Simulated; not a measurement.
# Band gap of chalcopyrite CuGaS₂: levels of theory against measurement

Reference value: 2.5 eV (measured, temperature not stated, no zero-point or thermal correction, direct or pseudo-direct at Γ; as tabulated in Ghosh et al. (2024), arXiv:2401.16805).

Question: Which of these levels comes closest to the reference?
A) PBE-D3(BJ)
B) HSE06
C) r²SCAN+SOC
D) PBEsol+SOC

Answer: B, HSE06

| level (code) | value (eV) | cell (Å³/atom) | difference (eV) |
|---|---|---|---|
| PBEsol+SOC | 0.66 (direct) | 18.75 | -1.84 |
| PBE-D3(BJ) | 0.84 (direct) | 18.46 | -1.66 |
| r²SCAN+SOC | 1.12 (direct) | 18.75 | -1.38 |
| HSE06 | 2.15 (direct) | 18.95 | -0.35 |

The best agreement in this table is that of HSE06 (-0.35 eV). PBEsol+SOC (-1.84 eV) lies farthest from it. Of these only HSE06 lands within 0.5 eV. All 4 levels lie below the reference.

Semilocal Kohn–Sham gaps run low as a rule, and all computed values are for a static lattice, while measured ones hold electron–phonon shifts unless said otherwise. Spin–orbit coupling is included only where a level's name says +SOC; with heavier elements it mostly lowers gaps and can invert bands.  Values are at the measured cell (atoms relaxed with PBEsol); PBE-D3(BJ) at the level's own equilibrium cell; HSE06 at the level's own relaxed cell. Cutoffs and k meshes differ between the levels. The program's density-functional and Hartree–Fock values are scalar-relativistic unless marked +SOC, with PAW data made under PBE.

Differences are worked out from the printed values.
